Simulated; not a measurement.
**NH− (quartet): one geometry, many settings at distance N1–H2 = 1.176 Å**

Aim: run NH− (quartet) at one geometry under a spread of methods and options, and see what each costs and gives.

Method: the settings change from run to run; program: unnamed code, Gaussian basis.

13 further runs of the same task are left out: 12 that didn't finish, 1 set aside as unsound or not needed. Runs told in other sessions of the task aren't counted.

**1. The geometry**

The geometry derives from a PBE0/def2-TZVPD stationary point (not a proven minimum). One bond is set to the value named and the two fragments are kept rigid.

2 atoms, charge -1, spin multiplicity 4.

Atoms are counted from 1 here; the program's logs count them from 0.

Bond lengths: N1–H2 1.176 Å.

**2. HF (ROHF)/6-31G***

Contents of in.yaml:

```yaml
crystal:
  periodic: [false, false, false]
  atoms:
    - {symbol: N, position_ang: [0.000000, 0.000000, 0.000000]}
    - {symbol: H, position_ang: [0.000000, 0.000000, 1.176000]}
basis:
  gaussian: {orbitals: "6-31G*"}
total_charge: -1
magnetization: {spin_polarized: false, initial_magnetization: 3}
hamiltonian: {xc: hf}
output: {orbitals: {seedname: orbitals}}
```

The run is started by

```console
dft run in.yaml --threads 1 --pin off --events-out ev --progress --plain --max-ram 2393MiB
```

Output:

```text
Functional definition: HF
  name "HF"
  cite "Fock, Z. Phys. 61, 126 (1930) doi:10.1007/BF01340294"
  parent pbe
  exchange = exact_x
  correlation = 0
168 factors; integrals over basis functions are off by at most 1.1e-3 eV
mean field evaluation 1: about -1487.6525 eV, gradient 2.3e1 eV
mean field evaluation 2: about -1487.6548 eV, gradient 2.3e1 eV
mean field evaluation 4: about -1490.0128 eV, gradient 1.8e0 eV
mean field evaluation 8: about -1490.0249 eV, gradient 1.0e-4 eV
mean field -1490.02488009 eV, -54.7574043681 hartree, gradient 1.7e-5 eV, S^2 3.750000; 0 other end points of the search recorded, 0 dependent functions left out
reference -1490.02488009 eV, -54.7574043681 hartree; 6, 3 occupied and 11, 14 virtual orbitals, 168 factors
Total energy: -1490.02488009 eV, -54.7574043681 hartree
```

It took 0.09 s on 1 thread of AMD EPYC 7B13, shared host.

**3. BCCD(T) on UHF/6-31++G****

Contents of in.yaml:

```yaml
crystal:
  periodic: [false, false, false]
  atoms:
    - {symbol: N, position_ang: [0.000000, 0.000000, 0.000000]}
    - {symbol: H, position_ang: [0.000000, 0.000000, 1.176000]}
basis:
  gaussian: {orbitals: "6-31++G**"}
total_charge: -1
magnetization: {spin_polarized: true, initial_magnetization: 3}
correlation: {method: bccd_t, electrons: outside_noble_gas}
```

Same command.

Output (excerpt; [...] marks lines left out):

```text
Functional definition: HF
  name "HF"
  cite "Fock, Z. Phys. 61, 126 (1930) doi:10.1007/BF01340294"
  parent pbe
[...]
232 factors; integrals over basis functions are off by at most 1.5e-3 eV
[...]
a density is far from that of the atoms, so the factors are made again for it
241 factors; integrals over basis functions are off by at most 1.5e-3 eV
[...]
mean field -1494.21623515 eV, -54.9114338256 hartree, gradient 1.9e-6 eV, S^2 3.772827; 4 other end points of the search recorded, 0 dependent functions left out
1 core orbitals not correlated: weight in the atoms' cores, before any rotation towards them, 1.000 or more for the frozen orbitals, at most 0.000 for the correlated occupied ones
reference -1494.21623515 eV, -54.9114338256 hartree; 5, 2 occupied and 19, 22 virtual orbitals, 241 factors
second order -3.07081968 eV of doubles, -0.00000000 eV of singles
cycle   1  -3.47888141 eV  change   -4.1e-1 eV  update   4.7e-2
[...]
cycle  11  -3.64090152 eV  change   -4.8e-7 eV  update   2.5e-6
perturbative correction -0.06985974 eV, -0.0025672981 hartree
Total energy: -1497.92699641 eV, -55.0478017866 hartree
```

Run time: 0.66 s. Hardware: 1 thread of AMD EPYC 7B13, shared host.

From the report: ⟨S²⟩ of the determinant 3.773 (pure quartet: 3.75); correlation -3.7108 eV; largest double amplitude 0.06.

**4. CASCI(3,8)/cc-pVDZ**

Contents of in.yaml:

```yaml
crystal:
  periodic: [false, false, false]
  atoms:
    - {symbol: N, position_ang: [0.000000, 0.000000, 0.000000]}
    - {symbol: H, position_ang: [0.000000, 0.000000, 1.176000]}
basis:
  gaussian: {orbitals: cc-pVDZ}
total_charge: -1
magnetization: {spin_polarized: false, initial_magnetization: 3}
correlation: {active_space: {window: {electrons: 3, orbitals: 8}, fixed_orbitals: true}}
```

Launched as before.

Output:

```text
Functional definition: HF
  name "HF"
  cite "Fock, Z. Phys. 61, 126 (1930) doi:10.1007/BF01340294"
  parent pbe
  exchange = exact_x
  correlation = 0
184 factors; integrals over basis functions are off by at most 1.1e-3 eV
mean field evaluation 1: about -1488.3927 eV, gradient 2.4e1 eV
mean field evaluation 2: about -1488.3991 eV, gradient 2.4e1 eV
mean field evaluation 4: about -1490.9250 eV, gradient 1.5e0 eV
mean field evaluation 8: about -1490.9372 eV, gradient 1.6e-4 eV
a density is far from that of the atoms, so the factors are made again for it
187 factors; integrals over basis functions are off by at most 1.1e-3 eV
mean field evaluation 16: about -1490.9372 eV, gradient 2.1e-6 eV
mean field -1490.93720850 eV, -54.7909318188 hartree, gradient 2.1e-6 eV, S^2 3.750000; 1 other end points of the search recorded, 0 dependent functions left out
reference -1490.93720850 eV, -54.7909318188 hartree; 6, 3 occupied and 13, 16 virtual orbitals, 187 factors
state -1491.14732077 eV, -54.7986533022 hartree
Total energy: -1491.14732077 eV, -54.7986533022 hartree
```

Run time: 0.09 s. Hardware: 1 thread of AMD EPYC 7B13, shared host.

From the report: 16 determinants; active occupations 1.00, 1.00, 1.00, 0.00, 0.00, 0.00, 0.00, 0.00.

**5. NEVPT2(5,5)/6-31++G****

Contents of in.yaml:

```yaml
crystal:
  periodic: [false, false, false]
  atoms:
    - {symbol: N, position_ang: [0.000000, 0.000000, 0.000000]}
    - {symbol: H, position_ang: [0.000000, 0.000000, 1.176000]}
basis:
  gaussian: {orbitals: "6-31++G**", fitting: {mean_field: def2-universal-jkfit}}
total_charge: -1
magnetization: {spin_polarized: false, initial_magnetization: 3}
correlation: {method: sc_nevpt2, electrons: outside_noble_gas, active_space: {window: {electrons: 5, orbitals: 5}, states: [{multiplicity: 4, weights: [0.5, 0.5, 1]}, {multiplicity: 6, weights: [1]}]}}
scf: {lower_state_search: light}
output: {forces: true}
```

The command is unchanged.

Output (excerpt; [...] marks lines left out):

```text
Functional definition: HF
  name "HF"
  cite "Fock, Z. Phys. 61, 126 (1930) doi:10.1007/BF01340294"
  parent pbe
[...]
95 factors; integrals over basis functions are off by at most 2.7e-1 eV
[...]
mean field -1493.99953766 eV, -54.9034703397 hartree, gradient 2.1e-6 eV, S^2 3.750000; 0 other end points of the search recorded, 0 dependent functions left out
reference -1493.99953766 eV, -54.9034703397 hartree; 6, 3 occupied and 19, 22 virtual orbitals, 95 factors
state -1493.77659136 eV, -54.8952772144 hartree
state -1489.84806753 eV, -54.7509066264 hartree
state -1489.76566323 eV, -54.7478783243 hartree
state -1493.77659136 eV, -54.8952772144 hartree; corrected -1497.22022963 eV, -55.0218285866 hartree
state -1489.84806753 eV, -54.7509066264 hartree; corrected -1493.60518872 eV, -54.8889782836 hartree
state -1489.76566323 eV, -54.7478783243 hartree; corrected -1493.35816655 eV, -54.8799003863 hartree
state -1485.63964786 eV, -54.5962500562 hartree
state -1485.63964786 eV, -54.5962500562 hartree; corrected -1488.54202223 eV, -54.7029103470 hartree
an earlier search ended where averaged states of different weights were degenerate, so these states were given the mean of their weights and the orbitals were optimised with it; in the result, neighbours among these states lie up to 8.2e-2 eV apart
[...]
Total energy: -1492.45821783 eV, -54.8468278809 hartree
Atom 0 at     0.000000     0.000000     0.000000 Å, force     0.000000     0.000000     0.146355 eV/Å
Atom 1 at     0.000000     0.000000     1.176000 Å, force    -0.000000    -0.000000    -0.146355 eV/Å
Dipole moment:    -0.000000     0.000000    -0.037168 e Å
```

Wall time 0.42 s (1 thread of AMD EPYC 7B13, shared host).

From the report: 11 determinants; active occupations (of the averaged states) 1.41, 1.25, 1.00, 0.76, 0.58.

**6. MRCISD+Q(relaxed)(7,5)/def2-mTZVP**

Contents of in.yaml:

```yaml
crystal:
  periodic: [false, false, false]
  atoms:
    - {symbol: N, position_ang: [0.000000, 0.000000, 0.000000]}
    - {symbol: H, position_ang: [0.000000, 0.000000, 1.176000]}
basis:
  gaussian: {orbitals: def2-mTZVP}
total_charge: -1
magnetization: {spin_polarized: false, initial_magnetization: 3}
correlation: {method: fic_mrcisd_q_relaxed, electrons: outside_noble_gas, active_space: {window: {electrons: 7, orbitals: 5}}}
accuracy: high
scf: {lower_state_search: full}
```

The command is unchanged.

Output (excerpt; [...] marks lines left out):

```text
Functional definition: HF
  name "HF"
  cite "Fock, Z. Phys. 61, 126 (1930) doi:10.1007/BF01340294"
  parent pbe
[...]
326 factors; integrals over basis functions are off by at most 7.2e-9 eV
[...]
mean field -1492.24102515 eV, -54.8388461969 hartree, gradient 2.7e-8 eV, S^2 3.750000; 5 other end points of the search recorded, 0 dependent functions left out
reference -1492.24102515 eV, -54.8388461969 hartree; 6, 3 occupied and 16, 19 virtual orbitals, 326 factors
state -1492.24102515 eV, -54.8388461969 hartree
contracted CI cycle   1: correlation 0.00000000 eV, 0.0000000000 hartree, residual 1.86e1 eV
contracted CI cycle   2: correlation -3.62971364 eV, -0.1333895161 hartree, residual 2.74e0 eV
contracted CI cycle   3: correlation -3.73401060 eV, -0.1372223587 hartree, residual 6.65e-1 eV
contracted CI cycle   4: correlation -3.74137071 eV, -0.1374928378 hartree, residual 1.69e-1 eV
contracted CI cycle   5: correlation -3.74174292 eV, -0.1375065162 hartree, residual 3.66e-2 eV
contracted CI cycle   6: correlation -3.74176334 eV, -0.1375072663 hartree, residual 1.05e-2 eV
contracted CI cycle   7: correlation -3.74176516 eV, -0.1375073334 hartree, residual 3.02e-3 eV
contracted CI cycle   8: correlation -3.74176529 eV, -0.1375073380 hartree, residual 7.68e-4 eV
contracted CI cycle   9: correlation -3.74176529 eV, -0.1375073383 hartree, residual 1.95e-4 eV
contracted CI cycle  10: correlation -3.74176530 eV, -0.1375073383 hartree, residual 5.72e-5 eV
contracted CI cycle  11: correlation -3.74176530 eV, -0.1375073383 hartree, residual 1.52e-5 eV
contracted CI cycle  12: correlation -3.74176530 eV, -0.1375073383 hartree, residual 3.98e-6 eV
contracted CI cycle  13: correlation -3.74176530 eV, -0.1375073383 hartree, residual 9.76e-7 eV
state -1492.24102515 eV, -54.8388461969 hartree; corrected -1496.18043686 eV, -54.9836169072 hartree
Total energy: -1496.18043686 eV, -54.9836169072 hartree
```

It took 0.54 s on 1 thread of AMD EPYC 7B13, shared host.

From the report: 3 determinants; active occupations 2.00, 2.00, 1.00, 1.00, 1.00.

**7. CCSD(T) on UHF/6-31++G****

Contents of in.yaml:

```yaml
crystal:
  periodic: [false, false, false]
  atoms:
    - {symbol: N, position_ang: [0.000000, 0.000000, 0.000000]}
    - {symbol: H, position_ang: [0.000000, 0.000000, 1.176000]}
basis:
  gaussian: {orbitals: "6-31++G**"}
total_charge: -1
magnetization: {spin_polarized: true, initial_magnetization: 3}
correlation: {method: ccsd_t, electrons: valence}
scf: {lower_state_search: off}
```

Same command.

Output (excerpt; [...] marks lines left out):

```text
Functional definition: HF
  name "HF"
  cite "Fock, Z. Phys. 61, 126 (1930) doi:10.1007/BF01340294"
  parent pbe
[...]
232 factors; integrals over basis functions are off by at most 1.5e-3 eV
[...]
a density is far from that of the atoms, so the factors are made again for it
241 factors; integrals over basis functions are off by at most 1.5e-3 eV
[...]
mean field -1494.21623515 eV, -54.9114338256 hartree, gradient 1.9e-6 eV, S^2 3.772827; 1 other end points of the search recorded, 0 dependent functions left out
1 core orbitals not correlated: weight in the atoms' cores, before any rotation towards them, 1.000 or more for the frozen orbitals, at most 0.000 for the correlated occupied ones
reference -1494.21623515 eV, -54.9114338256 hartree; 5, 2 occupied and 19, 22 virtual orbitals, 241 factors
second order -3.07081968 eV of doubles, -0.00000000 eV of singles
cycle   1  -3.46668473 eV  change   -4.0e-1 eV  update   4.7e-2
[...]
cycle  10  -3.64519795 eV  change   -3.8e-6 eV  update   5.7e-6
perturbative correction -0.06572595 eV, -0.0024153839 hartree
Total energy: -1497.92715905 eV, -55.0478077635 hartree
Checks for a lower state left out: stability, starts, cluster_reference, orbital_swaps, neighbouring_geometries, increment
```

Run time: 0.39 s. Hardware: 1 thread of AMD EPYC 7B13, shared host.

From the report: ⟨S²⟩ of the determinant 3.773 (pure quartet: 3.75); correlation -3.7109 eV; T1 0.018; largest double amplitude 0.06.

**8. CCSD on UHF/6-31++G****

Changes to in.yaml since step 7:

```diff
@@ -9,3 +9,3 @@
 magnetization: {spin_polarized: true, initial_magnetization: 3}
-correlation: {method: ccsd_t, electrons: valence}
+correlation: {method: ccsd, electrons: outside_noble_gas}
 scf: {lower_state_search: off}
```

The command is unchanged.

Output (excerpt; [...] marks lines left out):

```text
Functional definition: HF
  name "HF"
  cite "Fock, Z. Phys. 61, 126 (1930) doi:10.1007/BF01340294"
  parent pbe
[...]
232 factors; integrals over basis functions are off by at most 1.5e-3 eV
[...]
a density is far from that of the atoms, so the factors are made again for it
241 factors; integrals over basis functions are off by at most 1.5e-3 eV
[...]
mean field -1494.21623515 eV, -54.9114338256 hartree, gradient 1.9e-6 eV, S^2 3.772827; 1 other end points of the search recorded, 0 dependent functions left out
1 core orbitals not correlated: weight in the atoms' cores, before any rotation towards them, 1.000 or more for the frozen orbitals, at most 0.000 for the correlated occupied ones
reference -1494.21623515 eV, -54.9114338256 hartree; 5, 2 occupied and 19, 22 virtual orbitals, 241 factors
second order -3.07081968 eV of doubles, -0.00000000 eV of singles
cycle   1  -3.46668473 eV  change   -4.0e-1 eV  update   4.7e-2
[...]
cycle  10  -3.64519795 eV  change   -3.8e-6 eV  update   5.7e-6
Total energy: -1497.86143310 eV, -55.0453923796 hartree
Checks for a lower state left out: stability, starts, cluster_reference, orbital_swaps, neighbouring_geometries, increment
```

It took 0.27 s on 1 thread of AMD EPYC 7B13, shared host.

From the report: ⟨S²⟩ of the determinant 3.773 (pure quartet: 3.75); correlation -3.6452 eV; T1 0.018; largest double amplitude 0.06.

**9. CCSDT/6-31G**

Contents of in.yaml:

```yaml
crystal:
  periodic: [false, false, false]
  atoms:
    - {symbol: N, position_ang: [0.000000, 0.000000, 0.000000]}
    - {symbol: H, position_ang: [0.000000, 0.000000, 1.176000]}
basis:
  gaussian: {orbitals: 6-31G}
total_charge: -1
magnetization: {spin_polarized: true, initial_magnetization: 3}
hamiltonian: {xc: {name: PBE}}
correlation: {method: ccsdt, electrons: all}
```

The command is unchanged.

Output (excerpt; [...] marks lines left out):

```text
Functional definition: PBE
  name "PBE"
  cite "Perdew, Burke & Ernzerhof, Phys. Rev. Lett. 77, 3865 (1996) doi:10.1103/PhysRevLett.77.3865"
  parent pbe
[...]
237 factors; integrals over basis functions are off by at most 2.0e-8 eV
[...]
mean field -1495.57985706 eV, -54.9615460066 hartree, gradient 2.1e-6 eV, S^2 3.751437; 0 other end points of the search recorded, 0 dependent functions left out
reference -1489.88369201 eV, -54.7522158021 hartree; 6, 3 occupied and 5, 8 virtual orbitals, 237 factors
second order -1.55838578 eV of doubles, -0.07589049 eV of singles
cycle   1  -1.84313150 eV  change   -2.1e-1 eV  update   2.7e-2
[...]
cycle  10  -1.92819583 eV  change   -1.9e-7 eV  update   3.2e-7
Total energy: -1491.81188785 eV, -54.8230756919 hartree
```

Wall time 0.69 s (1 thread of AMD EPYC 7B13, shared host).

From the report: ⟨S²⟩ of the determinant 3.751 (pure quartet: 3.75); correlation -1.9282 eV; T1 0.011; largest double amplitude 0.05. The orbitals are Kohn-Sham ones, so correlation energy and T1 don't compare with those on Hartree-Fock orbitals.

**10. CASSCF(3,4)/6-31G**

Contents of in.yaml:

```yaml
crystal:
  periodic: [false, false, false]
  atoms:
    - {symbol: N, position_ang: [0.000000, 0.000000, 0.000000]}
    - {symbol: H, position_ang: [0.000000, 0.000000, 1.176000]}
basis:
  gaussian: {orbitals: 6-31G}
total_charge: -1
magnetization: {spin_polarized: false, initial_magnetization: 3}
correlation: {active_space: {window: {electrons: 3, orbitals: 4}, states: [{multiplicity: 4, weights: [1, 0.5]}], root: 1}}
accuracy: high
```

Same command.

Output:

```text
Functional definition: HF
  name "HF"
  cite "Fock, Z. Phys. 61, 126 (1930) doi:10.1007/BF01340294"
  parent pbe
  exchange = exact_x
  correlation = 0
240 factors; integrals over basis functions are off by at most 3.2e-9 eV
mean field evaluation 1: about -1487.5314 eV, gradient 2.2e1 eV
mean field evaluation 2: about -1487.5421 eV, gradient 2.2e1 eV
mean field evaluation 4: about -1489.8551 eV, gradient 1.6e0 eV
mean field evaluation 8: about -1489.8670 eV, gradient 8.0e-5 eV
mean field -1489.86698304 eV, -54.7516017585 hartree, gradient 7.7e-8 eV, S^2 3.750000; 0 other end points of the search recorded, 0 dependent functions left out
reference -1489.86698304 eV, -54.7516017585 hartree; 6, 3 occupied and 5, 8 virtual orbitals, 240 factors
state -1489.73012920 eV, -54.7465724727 hartree
state -1472.26849519 eV, -54.1048692589 hartree
Total energy: -1472.26849519 eV, -54.1048692589 hartree
```

Wall time 0.12 s (1 thread of AMD EPYC 7B13, shared host).

From the report: 4 determinants; active occupations (of the averaged states) 1.00, 1.00, 0.67, 0.33.

**11. The runs in one table**

Where basis and cores are those of an earlier FCI/6-31++G** run (-1497.9433 eV), and the records show the same count of frozen orbitals and kind of state, the miss against it is given; a blank cell means that this couldn't be shown.

```csv
level,correlated,functions,energy (eV),from FCI (meV),time
HF (ROHF)/6-31G*,,17,-1490.0249,,0.09 s
BCCD(T) on UHF/6-31++G**,outside noble gas,25,-1497.9270,16.4,0.66 s
"CASCI(3,8)/cc-pVDZ",,19,-1491.1473,,0.09 s
"NEVPT2(5,5)/6-31++G** (mean of several states)",outside noble gas,25,-1492.4582,,0.42 s
"MRCISD+Q(relaxed)(7,5)/def2-mTZVP",outside noble gas,22,-1496.1804,,0.54 s
CCSD(T) on UHF/6-31++G**,valence,25,-1497.9272,16.2,0.39 s
CCSD on UHF/6-31++G**,outside noble gas,25,-1497.8614,81.9,0.27 s
CCSDT/6-31G (on PBE orbitals),all,11,-1491.8119,,0.69 s
"CASSCF(3,4)/6-31G (excited root 1 of an average)",,11,-1472.2685,,0.12 s
```

**12. Outcome**

| quantity | value |
| --- | --- |
| runs | 9 |
| quickest | HF (ROHF)/6-31G*, 0.09 s |
| slowest | CCSDT/6-31G (on PBE orbitals), 0.69 s |

In words: Total energies in different bases, with other cores or another treatment of relativity can't be set against each other. CCSDT/6-31G (on PBE orbitals) took 8 times as long as HF (ROHF)/6-31G*; the jobs differ in more than the method. Among the correlated runs with a miss given, it spans +16 to +82 meV.

The anion's highest level is positive in at least one run, so there the basis alone may hold the extra electron.
